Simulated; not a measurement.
### Question
PdS in space group P4_2/m (No. 84; Pd on 4j, Pd on 2e, Pd on 2c, S on 8k) is relaxed with plane-wave PAW PBE. What lattice parameters of the conventional cell result?

### Answer
a = 6.512 Å, c = 6.668 Å.

### Question
Give the free coordinates with the occupied sites.

### Answer
In one choice of origin and axes:

```csv
atom,site,symmetry,x,y,z
Pd,4j,m..,0.4695,0.2573,0.0000
Pd,2e,-4..,0.0000,0.0000,0.2500
Pd,2c,2/m..,0.0000,0.5000,0.0000
S,8k,1,0.1934,0.3075,0.2277
```

### Question
Is it a metal or does it have a gap at this level?

### Answer
No gap at this level.

Measured, for comparison: gap (eV) 1.56 [optical gap; temperature not stated; as given in Muhammad Ali Ehsan, Huang Nay Ming, Vickie McKee et al., New Journal of Chemistry (2014), doi:10.1039/c4nj00564c] against 0.00 (no spin–orbit coupling). The calculation is for a static lattice.

The first step of the workflow began from a Materials Project structure, measured or hypothetical; the Crystallography Open Database files this formula in space group No. 84, but the cells were not matched. Its standing as an ambient phase is unchecked. The cell was relaxed with PBE under the symmetry of its start; its stability against distortions is not shown here. The run is not spin-polarised. Scalar-relativistic: spin–orbit coupling is off unless named, which matters more the heavier the elements.

Potentials: the earlier of the program's two PAW sets.
